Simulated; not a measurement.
# CH5 (doublet): one geometry, many settings at distance C1–H5 along a hydrogen transfer = 1.130 Å

What do other methods and options give for CH5 (doublet) at this geometry, and how long do they take?

Computed with an electronic-structure code, Gaussian basis. Level: the settings change from run to run.

3 further runs of the same task are left out: 3 that didn't finish.

## 1. What is computed

The geometry derives from fragments relaxed apart (PBE0/def2-TZVP) and kept rigid, so it is no stationary point. A hydrogen atom is moved between rigid fragments.

6 atoms, charge 0, spin multiplicity 2.

Atoms are counted from 1 here; the program's logs count them from 0.

Bond lengths: C1–H2 1.090 Å, C1–H3 1.090 Å, C1–H4 1.090 Å, C1–H5 1.130 Å. Angles: H2–C1–H3 109.5°, H2–C1–H4 109.5°, H2–C1–H5 109.5°, H3–C1–H4 109.5°, H3–C1–H5 109.5°, H4–C1–H5 109.5°.

Coordinates:

```
atom     x (Å)     y (Å)     z (Å)
  C1  -0.12736   0.00000   0.00000
  H2  -0.49056   1.02730   0.00000
  H3  -0.49056  -0.51365   0.88967
  H4  -0.49056  -0.51365  -0.88967
  H5   1.00264   0.00000   0.00000
  H6   1.98664   0.00000   0.00000
```

## 2. CISD/6-31G

in.yaml

```yaml
crystal:
  periodic: [false, false, false]
  atoms:
    - {symbol: C, position_ang: [-0.127357, 0.000000, 0.000000]}
    - {symbol: H, position_ang: [-0.490563, 1.027301, 0.000000]}
    - {symbol: H, position_ang: [-0.490563, -0.513650, 0.889668]}
    - {symbol: H, position_ang: [-0.490563, -0.513650, -0.889669]}
    - {symbol: H, position_ang: [1.002643, 0.000000, 0.000000]}
    - {symbol: H, position_ang: [1.986643, 0.000000, 0.000000]}
basis:
  gaussian: {orbitals: 6-31G}
magnetization: {spin_polarized: false, initial_magnetization: 1}
correlation: {active_space: {ras: {orbitals: [4, 1, 13], electrons: 9, max_holes: 2, max_particles: 2}, fixed_orbitals: true}}
accuracy: high
output: {forces: true}
```

Started as:

```bash
$ dft run in.yaml --threads 1 --pin off --events-out ev --progress --plain --max-ram 2393MiB
```

What it wrote:

```text
Functional definition: HF
  name "HF"
  cite "Fock, Z. Phys. 61, 126 (1930) doi:10.1007/BF01340294"
  parent pbe
  exchange = exact_x
  correlation = 0
467 factors; integrals over basis functions are off by at most 3.9e-9 eV
mean field evaluation 1: about -1104.8923 eV, gradient 1.5e1 eV
mean field evaluation 2: about -1104.8885 eV, gradient 1.5e1 eV
mean field evaluation 4: about -1105.7077 eV, gradient 2.2e0 eV
mean field evaluation 8: about -1105.7552 eV, gradient 7.5e-3 eV
mean field -1105.75515710 eV, -40.6357525157 hartree, gradient 1.6e-8 eV, S^2 0.750000; 0 other end points of the search recorded, 0 dependent functions left out
reference -1105.75515710 eV, -40.6357525157 hartree; 6, 5 occupied and 13, 14 virtual orbitals, 467 factors
state -1109.09029303 eV, -40.7583165003 hartree
the calculation of the forces begins
Total energy: -1109.09029303 eV, -40.7583165003 hartree
Atom 0 at    -0.127357     0.000000     0.000000 Å, force    -1.648980     0.000017     0.000000 eV/Å
Atom 1 at    -0.490563     1.027301     0.000000 Å, force     0.065508     0.329301     0.000000 eV/Å
Atom 2 at    -0.490563    -0.513650     0.889668 Å, force     0.065503    -0.164659     0.285194 eV/Å
Atom 3 at    -0.490563    -0.513650    -0.889669 Å, force     0.065503    -0.164659    -0.285194 eV/Å
Atom 4 at     1.002643     0.000000     0.000000 Å, force    -0.772915    -0.000000    -0.000000 eV/Å
Atom 5 at     1.986643     0.000000     0.000000 Å, force     2.225381     0.000000    -0.000000 eV/Å
Dipole moment:    -0.133344    -0.000000     0.000000 e Å
```

It took 0.57 s on 1 thread of Arm Neoverse V1, shared host.

From the report: 3,916 determinants.

## 3. CCSDT(Q)/B/6-31G

in.yaml: that of step 2 with these lines changed.

```diff
@@ -11,5 +11,5 @@
   gaussian: {orbitals: 6-31G}
-magnetization: {spin_polarized: false, initial_magnetization: 1}
-correlation: {active_space: {ras: {orbitals: [4, 1, 13], electrons: 9, max_holes: 2, max_particles: 2}, fixed_orbitals: true}}
-accuracy: high
+magnetization: {spin_polarized: true, initial_magnetization: 1}
+hamiltonian: {xc: {name: PBE}}
+correlation: {method: ccsdt_q_b, electrons: all, diis_vectors: 4}
 output: {forces: true}
```

Launched as before.

What it wrote, cut to the lines that bear on the results:

```text
Functional definition: PBE
  name "PBE"
  cite "Perdew, Burke & Ernzerhof, Phys. Rev. Lett. 77, 3865 (1996) doi:10.1103/PhysRevLett.77.3865"
  parent pbe
[...]
442 factors; integrals over basis functions are off by at most 1.3e-7 eV
[...]
mean field -1113.43591037 eV, -40.9180149923 hartree, gradient 8.6e-6 eV, S^2 0.752514; 0 other end points of the search recorded, 0 dependent functions left out
reference -1105.73261368 eV, -40.6349240603 hartree; 6, 5 occupied and 13, 14 virtual orbitals, 442 factors
second order -2.90124083 eV of doubles, -0.12635702 eV of singles
cycle   1  -3.36306867 eV  change   -3.4e-1 eV  update   4.7e-2
[...]
cycle  12  -3.59886339 eV  change    1.1e-6 eV  update   7.8e-7
perturbative correction -0.00302446 eV, -0.0001111469 hartree
[...]
Total energy: -1109.33450153 eV, -40.7672909973 hartree
Atom 0 at    -0.127357     0.000000     0.000000 Å, force    -1.705622     0.000016     0.000000 eV/Å
Atom 1 at    -0.490563     1.027301     0.000000 Å, force     0.028366     0.441125     0.000000 eV/Å
Atom 2 at    -0.490563    -0.513650     0.889668 Å, force     0.028361    -0.220571     0.382037 eV/Å
Atom 3 at    -0.490563    -0.513650    -0.889669 Å, force     0.028361    -0.220571    -0.382037 eV/Å
Atom 4 at     1.002643     0.000000     0.000000 Å, force    -0.567970    -0.000000     0.000000 eV/Å
Atom 5 at     1.986643     0.000000     0.000000 Å, force     2.188505     0.000000    -0.000000 eV/Å
Dipole moment:    -0.133740    -0.000000     0.000000 e Å
```

Run time: 19 s. Hardware: 1 thread of Arm Neoverse V1, shared host; peak memory 0.28 GiB.

From the report: ⟨S²⟩ of the determinant 0.753 (pure doublet: 0.75); correlation -3.6019 eV; T1 0.012; largest double amplitude 0.05. The orbitals are Kohn-Sham ones, so correlation energy and T1 don't compare with those on Hartree-Fock orbitals.

## 4. CCSDT(Q) on ROHF/6-31G

in.yaml: that of step 3 with these lines changed.

```diff
@@ -11,5 +11,4 @@
   gaussian: {orbitals: 6-31G}
-magnetization: {spin_polarized: true, initial_magnetization: 1}
-hamiltonian: {xc: {name: PBE}}
-correlation: {method: ccsdt_q_b, electrons: all, diis_vectors: 4}
+magnetization: {spin_polarized: false, initial_magnetization: 1}
+correlation: {method: ccsdt_q, electrons: all, diis_vectors: 1}
 output: {forces: true}
```

The command is unchanged.

What it wrote, cut to the lines that bear on the results:

```text
Functional definition: HF
  name "HF"
  cite "Fock, Z. Phys. 61, 126 (1930) doi:10.1007/BF01340294"
  parent pbe
[...]
442 factors; integrals over basis functions are off by at most 1.3e-7 eV
[...]
mean field -1105.75515708 eV, -40.6357525150 hartree, gradient 7.1e-6 eV, S^2 0.750000; 1 other end points of the search recorded, 0 dependent functions left out
[...]
reference -1105.75515708 eV, -40.6357525150 hartree; 6, 5 occupied and 13, 14 virtual orbitals, 442 factors
second order -2.87709479 eV of doubles, -0.07119859 eV of singles
cycle   1  -3.32793138 eV  change   -3.8e-1 eV  update   4.8e-2
[...]
cycle  16  -3.57646320 eV  change    3.2e-7 eV  update   5.7e-7
perturbative correction -0.00279513 eV, -0.0001027191 hartree
[...]
Total energy: -1109.33441541 eV, -40.7672878324 hartree
Atom 0 at    -0.127357     0.000000     0.000000 Å, force    -1.705619     0.000016     0.000000 eV/Å
Atom 1 at    -0.490563     1.027301     0.000000 Å, force     0.028456     0.440876    -0.000000 eV/Å
Atom 2 at    -0.490563    -0.513650     0.889668 Å, force     0.028451    -0.220446     0.381821 eV/Å
Atom 3 at    -0.490563    -0.513650    -0.889669 Å, force     0.028451    -0.220446    -0.381821 eV/Å
Atom 4 at     1.002643     0.000000     0.000000 Å, force    -0.568272    -0.000000     0.000000 eV/Å
Atom 5 at     1.986643     0.000000     0.000000 Å, force     2.188533     0.000000    -0.000000 eV/Å
Dipole moment:    -0.133737    -0.000000    -0.000000 e Å
```

Wall time 18 s (1 thread of Arm Neoverse V1, shared host); peak memory 0.28 GiB.

From the report: correlation -3.5793 eV; T1 0.016; largest double amplitude 0.05.

## 5. CCSD on UHF/6-31G

in.yaml: that of step 4 with these lines changed.

```diff
@@ -11,4 +11,5 @@
   gaussian: {orbitals: 6-31G}
-magnetization: {spin_polarized: false, initial_magnetization: 1}
-correlation: {method: ccsdt_q, electrons: all, diis_vectors: 1}
-output: {forces: true}
+magnetization: {spin_polarized: true, initial_magnetization: 1}
+correlation: {method: ccsd, electrons: all, diis_vectors: 12}
+accuracy: high
+scf: {omitted_lower_state_checks: [cluster_reference]}
```

The command is unchanged.

What it wrote, cut to the lines that bear on the results:

```text
Functional definition: HF
  name "HF"
  cite "Fock, Z. Phys. 61, 126 (1930) doi:10.1007/BF01340294"
  parent pbe
[...]
467 factors; integrals over basis functions are off by at most 3.9e-9 eV
[...]
mean field -1105.89345740 eV, -40.6408349581 hartree, gradient 2.4e-8 eV, S^2 0.765108; 0 other end points of the search recorded, 0 dependent functions left out
reference -1105.89345740 eV, -40.6408349581 hartree; 6, 5 occupied and 13, 14 virtual orbitals, 467 factors
second order -2.80848631 eV of doubles, -0.00000000 eV of singles
cycle   1  -3.18927590 eV  change   -3.8e-1 eV  update   4.4e-2
[...]
cycle  19  -3.38138382 eV  change  -7.3e-10 eV  update  8.3e-10
Total energy: -1109.27484123 eV, -40.7650985216 hartree
Checks for a lower state left out: cluster_reference
```

Run time: 0.42 s. Hardware: 1 thread of Arm Neoverse V1, shared host.

From the report: ⟨S²⟩ of the determinant 0.765 (pure doublet: 0.75); correlation -3.3814 eV; T1 0.007; largest double amplitude 0.05.

## 6. CASCI(7,4)/6-31G

in.yaml: that of step 5 with these lines changed.

```diff
@@ -10,6 +10,5 @@
 basis:
-  gaussian: {orbitals: 6-31G}
-magnetization: {spin_polarized: true, initial_magnetization: 1}
-correlation: {method: ccsd, electrons: all, diis_vectors: 12}
-accuracy: high
-scf: {omitted_lower_state_checks: [cluster_reference]}
+  gaussian: {orbitals: 6-31G, point_charges: [{charge: 1.00, position_ang: [6.854, -0.404, 0.154]}]}
+magnetization: {spin_polarized: false, initial_magnetization: 1}
+correlation: {active_space: {window: {electrons: 7, orbitals: 4}, fixed_orbitals: true}}
+output: {forces: true}
```

Same command.

What it wrote, cut to the lines that bear on the results:

```text
Functional definition: HF
  name "HF"
  cite "Fock, Z. Phys. 61, 126 (1930) doi:10.1007/BF01340294"
  parent pbe
[...]
287 factors; integrals over basis functions are off by at most 4.8e-4 eV
[...]
mean field -1105.83456482 eV, -40.6386706955 hartree, gradient 6.6e-6 eV, S^2 0.750000; 0 other end points of the search recorded, 0 dependent functions left out
reference -1105.83456482 eV, -40.6386706955 hartree; 6, 5 occupied and 13, 14 virtual orbitals, 287 factors
state -1105.83456482 eV, -40.6386706955 hartree
[...]
Total energy: -1105.83456482 eV, -40.6386706955 hartree
Atom 0 at    -0.127357     0.000000     0.000000 Å, force    -1.273080    -0.000351     0.000031 eV/Å
Atom 1 at    -0.490563     1.027301     0.000000 Å, force     0.255944    -0.216851    -0.000374 eV/Å
Atom 2 at    -0.490563    -0.513650     0.889668 Å, force     0.251210     0.107426    -0.184476 eV/Å
Atom 3 at    -0.490563    -0.513650    -0.889669 Å, force     0.252960     0.108367     0.185358 eV/Å
Atom 4 at     1.002643     0.000000     0.000000 Å, force    -2.055223     0.004377    -0.001670 eV/Å
Atom 5 at     1.986643     0.000000     0.000000 Å, force     2.604520    -0.006992     0.002666 eV/Å
Dipole moment:    -0.218501     0.001806    -0.000694 e Å
```

Run time: 0.15 s. Hardware: 1 thread of Arm Neoverse V1, shared host.

From the report: 4 determinants; active occupations 2.00, 2.00, 2.00, 1.00. With so small a space the active step adds no correlation: the energy is the mean field's.

## 7. CCSD on ROHF/STO-3G

in.yaml: that of step 6 with these lines changed.

```diff
@@ -10,5 +10,7 @@
 basis:
-  gaussian: {orbitals: 6-31G, point_charges: [{charge: 1.00, position_ang: [6.854, -0.404, 0.154]}]}
+  gaussian: {orbitals: STO-3G}
 magnetization: {spin_polarized: false, initial_magnetization: 1}
-correlation: {active_space: {window: {electrons: 7, orbitals: 4}, fixed_orbitals: true}}
+correlation: {method: ccsd, electrons: valence, diis_vectors: 4}
+accuracy: high
+scf: {omitted_lower_state_checks: [cluster_reference]}
 output: {forces: true}
```

Same command.

What it wrote, cut to the lines that bear on the results:

```text
Functional definition: HF
  name "HF"
  cite "Fock, Z. Phys. 61, 126 (1930) doi:10.1007/BF01340294"
  parent pbe
[...]
143 factors; integrals over basis functions are off by at most 1.2e-8 eV
[...]
mean field -1092.54063327 eV, -40.1501277220 hartree, gradient 2.6e-8 eV, S^2 0.750000; 0 other end points of the search recorded, 0 dependent functions left out
1 core orbitals not correlated: weight in the atoms' cores, before any rotation towards them, 1.000 or more for the frozen orbitals, at most 0.000 for the correlated occupied ones
reference -1092.54063327 eV, -40.1501277220 hartree; 5, 4 occupied and 4, 5 virtual orbitals, 143 factors
second order -1.60126446 eV of doubles, -0.07353569 eV of singles
cycle   1  -2.11412849 eV  change   -4.4e-1 eV  update   4.8e-2
[...]
cycle  19  -2.36315439 eV  change  -5.9e-11 eV  update  3.8e-10
[...]
Total energy: -1094.90378766 eV, -40.2369720439 hartree
Atom 0 at    -0.127357     0.000000     0.000000 Å, force    -2.101488     0.000021     0.000000 eV/Å
Atom 1 at    -0.490563     1.027301     0.000000 Å, force    -0.145742     0.753742    -0.000000 eV/Å
Atom 2 at    -0.490563    -0.513650     0.889668 Å, force    -0.145749    -0.376882     0.652775 eV/Å
Atom 3 at    -0.490563    -0.513650    -0.889669 Å, force    -0.145749    -0.376882    -0.652775 eV/Å
Atom 4 at     1.002643     0.000000     0.000000 Å, force     0.060454    -0.000000    -0.000000 eV/Å
Atom 5 at     1.986643     0.000000     0.000000 Å, force     2.478274     0.000000    -0.000000 eV/Å
Dipole moment:    -0.015967     0.000000    -0.000000 e Å
Checks for a lower state left out: cluster_reference
```

It took 0.21 s on 1 thread of Arm Neoverse V1, shared host.

From the report: correlation -2.3632 eV; T1 0.018; largest double amplitude 0.08.

## 8. CCSDT(Q) on UHF/def2-mTZVP

in.yaml: that of step 7 with these lines changed.

```diff
@@ -10,7 +10,5 @@
 basis:
-  gaussian: {orbitals: STO-3G}
-magnetization: {spin_polarized: false, initial_magnetization: 1}
-correlation: {method: ccsd, electrons: valence, diis_vectors: 4}
-accuracy: high
-scf: {omitted_lower_state_checks: [cluster_reference]}
+  gaussian: {orbitals: def2-mTZVP}
+magnetization: {spin_polarized: true, initial_magnetization: 1}
+correlation: {method: ccsdt_q, electrons: outside_noble_gas}
 output: {forces: true}
```

Launched as before.

What it wrote, cut to the lines that bear on the results:

```text
Functional definition: HF
  name "HF"
  cite "Fock, Z. Phys. 61, 126 (1930) doi:10.1007/BF01340294"
  parent pbe
[...]
613 factors; integrals over basis functions are off by at most 2.2e-7 eV
[...]
mean field -1106.60990022 eV, -40.6671637461 hartree, gradient 1.2e-6 eV, S^2 0.765644; 0 other end points of the search recorded, 0 dependent functions left out
1 core orbitals not correlated: weight in the atoms' cores, before any rotation towards them, 1.000 or more for the frozen orbitals, at most 0.000 for the correlated occupied ones
reference -1106.60990022 eV, -40.6671637461 hartree; 5, 4 occupied and 28, 29 virtual orbitals, 613 factors
second order -3.98798274 eV of doubles, -0.00000000 eV of singles
cycle   1  -4.38956937 eV  change   -4.0e-1 eV  update   5.7e-2
[...]
cycle  14  -4.73150671 eV  change    6.3e-7 eV  update   2.5e-7
perturbative correction -0.00089131 eV, -0.0000327550 hartree
[...]
Total energy: -1111.34229825 eV, -40.8410761657 hartree
Atom 0 at    -0.127357     0.000000     0.000000 Å, force    -1.697187     0.000016     0.000000 eV/Å
Atom 1 at    -0.490563     1.027301     0.000000 Å, force     0.139258     0.119510    -0.000000 eV/Å
Atom 2 at    -0.490563    -0.513650     0.889668 Å, force     0.139252    -0.059763     0.103510 eV/Å
Atom 3 at    -0.490563    -0.513650    -0.889669 Å, force     0.139252    -0.059763    -0.103510 eV/Å
Atom 4 at     1.002643     0.000000     0.000000 Å, force    -0.895803    -0.000000    -0.000000 eV/Å
Atom 5 at     1.986643     0.000000     0.000000 Å, force     2.175228     0.000000    -0.000000 eV/Å
Dipole moment:    -0.145992    -0.000000    -0.000000 e Å
```

It took 70 s on 1 thread of Arm Neoverse V1, shared host; peak memory 0.99 GiB.

From the report: ⟨S²⟩ of the determinant 0.766 (pure doublet: 0.75); correlation -4.7324 eV; T1 0.011; largest double amplitude 0.04.

## 9. CCSDT(Q)/B on ROHF/def2-mTZVP

in.yaml: that of step 8 with these lines changed.

```diff
@@ -11,4 +11,4 @@
   gaussian: {orbitals: def2-mTZVP}
-magnetization: {spin_polarized: true, initial_magnetization: 1}
-correlation: {method: ccsdt_q, electrons: outside_noble_gas}
+magnetization: {spin_polarized: false, initial_magnetization: 1}
+correlation: {method: ccsdt_q_b, electrons: valence}
 output: {forces: true}
```

Same command.

What it wrote, cut to the lines that bear on the results:

```text
Functional definition: HF
  name "HF"
  cite "Fock, Z. Phys. 61, 126 (1930) doi:10.1007/BF01340294"
  parent pbe
[...]
613 factors; integrals over basis functions are off by at most 2.2e-7 eV
[...]
mean field -1106.46562962 eV, -40.6618618992 hartree, gradient 1.9e-6 eV, S^2 0.750000; 0 other end points of the search recorded, 0 dependent functions left out
1 core orbitals not correlated: weight in the atoms' cores, before any rotation towards them, 1.000 or more for the frozen orbitals, at most 0.000 for the correlated occupied ones
reference -1106.46562962 eV, -40.6618618992 hartree; 5, 4 occupied and 28, 29 virtual orbitals, 613 factors
second order -4.06495867 eV of doubles, -0.07441651 eV of singles
cycle   1  -4.53438795 eV  change   -3.9e-1 eV  update   5.7e-2
[...]
cycle  14  -4.87554608 eV  change    4.7e-7 eV  update   2.6e-7
perturbative correction -0.00077157 eV, -0.0000283548 hartree
[...]
Total energy: -1111.34194727 eV, -40.8410632676 hartree
Atom 0 at    -0.127357     0.000000     0.000000 Å, force    -1.696317     0.000016     0.000000 eV/Å
Atom 1 at    -0.490563     1.027301     0.000000 Å, force     0.139274     0.119207     0.000000 eV/Å
Atom 2 at    -0.490563    -0.513650     0.889668 Å, force     0.139268    -0.059611     0.103247 eV/Å
Atom 3 at    -0.490563    -0.513650    -0.889669 Å, force     0.139268    -0.059611    -0.103247 eV/Å
Atom 4 at     1.002643     0.000000     0.000000 Å, force    -0.897118    -0.000000    -0.000000 eV/Å
Atom 5 at     1.986643     0.000000     0.000000 Å, force     2.175625     0.000000     0.000000 eV/Å
Dipole moment:    -0.145958    -0.000000     0.000000 e Å
```

Wall time 81 s (1 thread of Arm Neoverse V1, shared host); peak memory 1 GiB.

From the report: correlation -4.8763 eV; T1 0.019; largest double amplitude 0.04.

## 10. The runs in one table

Where basis and cores are those of an earlier FCI/6-31G run (-1109.3019 eV), and the state is the same kind, the miss against it is given.

```
                                   level         correlated  functions  energy (eV)  from FCI (meV)    time
                              CISD/6-31G  outside noble gas         19   -1109.0903           211.6  0.57 s
      CCSDT(Q)/B/6-31G (on PBE orbitals)                all         19   -1109.3345                    19 s
                  CCSDT(Q) on ROHF/6-31G                all         19   -1109.3344                    18 s
                       CCSD on UHF/6-31G                all         19   -1109.2748                  0.42 s
CASCI(7,4)/6-31G (beside a point charge)                            19   -1105.8346                  0.15 s
                     CCSD on ROHF/STO-3G            valence         10   -1094.9038                  0.21 s
              CCSDT(Q) on UHF/def2-mTZVP  outside noble gas         34   -1111.3423                    70 s
           CCSDT(Q)/B on ROHF/def2-mTZVP            valence         34   -1111.3419                    81 s
```

## 11. Outcome

| quantity | value |
| --- | --- |
| runs | 8 |
| quickest | CASCI(7,4)/6-31G (beside a point charge), 0.15 s |
| slowest | CCSDT(Q)/B on ROHF/def2-mTZVP, 81 s |

**Reading.** Total energies in different bases, with other cores or another treatment of relativity can't be set against each other. CCSDT(Q)/B on ROHF/def2-mTZVP took 540 times as long as CASCI(7,4)/6-31G (beside a point charge); the jobs differ in more than the method.
